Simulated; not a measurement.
One crystal and one scan (energy against volume) at two levels, PBE (plane waves to 420 eV, PAW, scalar-relativistic) and r2SCAN (plane waves to 500 eV, PAW, scalar-relativistic), each from its own relaxed cell and on its own mesh. The cell shown is that of PBE.

AlAs (zinc blende)

```yaml
crystal:
  lattice:
    - [0.00000, 2.86406, 2.86406]
    - [2.86406, 0.00000, 2.86406]
    - [2.86406, 2.86406, 0.00000]
  atoms:
    - { symbol: As, position: [0.75000, 0.75000, 0.75000] }
    - { symbol: Al, position: [0.00000, 0.00000, 0.00000] }
```

This relaxed cell (volume V₀) is scaled evenly in all directions, its shape held. Symmetry pins the atoms to their sites.

Energies are smeared free energies. AlAs was relaxed with its symmetry unable to fall. The PAW data are the program's earlier set. Percentages come from the unrounded values. Both scans cover V/V₀ from 0.900 to 1.100.

Results of PBE:

| Property | Value |
|---|---|
| Lattice constant a (Å) | 5.728 |
| Pressure at the smallest volume (GPa) | 8.86 |
| Energy cost of the largest compression (meV/atom) | 59.3 |
| Energy cost of the largest expansion (meV/atom) | 41.5 |
| Bulk modulus B₀ (third-order Birch-Murnaghan fit) (GPa) | 67.1 |
| Pressure for 5 % compression (fit) (GPa) | 3.8 |

### Question
Estimate the r2SCAN values.

### Answer
```csv
quantity,r2SCAN,PBE − r2SCAN
Lattice constant a (Å),5.677,+0.051 (+0.9 %)
Pressure at the smallest volume (GPa),9.96,-1.10 (-11 %)
Energy cost of the largest compression (meV/atom),65.0,-5.7 (-8.7 %)
Energy cost of the largest expansion (meV/atom),45.9,-4.4 (-9.6 %)
Bulk modulus B₀ (third-order Birch-Murnaghan fit) (GPa),75.8,-8.7 (-12 %)
Pressure for 5 % compression (fit) (GPa),4.3,-0.5 (-11 %)
```

PBE gives the higher value for: lattice constant a. PBE gives the lower value for: pressure at the smallest volume; energy cost of the largest compression; energy cost of the largest expansion; bulk modulus B₀; pressure for 5 % compression. For the lattice constant a the reference is 5.649 Å (measured, corrected to the static lattice; as given in Daniel Mejia-Rodriguez, S. B. Trickey, Physical Review B (2018), arXiv:1807.09216): r2SCAN lies nearer. For the bulk modulus B₀ the reference is 75 GPa (measured, corrected to the static lattice; as given in Daniel Mejia-Rodriguez, S. B. Trickey, Physical Review B (2018), arXiv:1807.09216): r2SCAN lies nearer. 

(Under strain, the slope of the energy per volume gives the stress and its curvature an elastic modulus.)
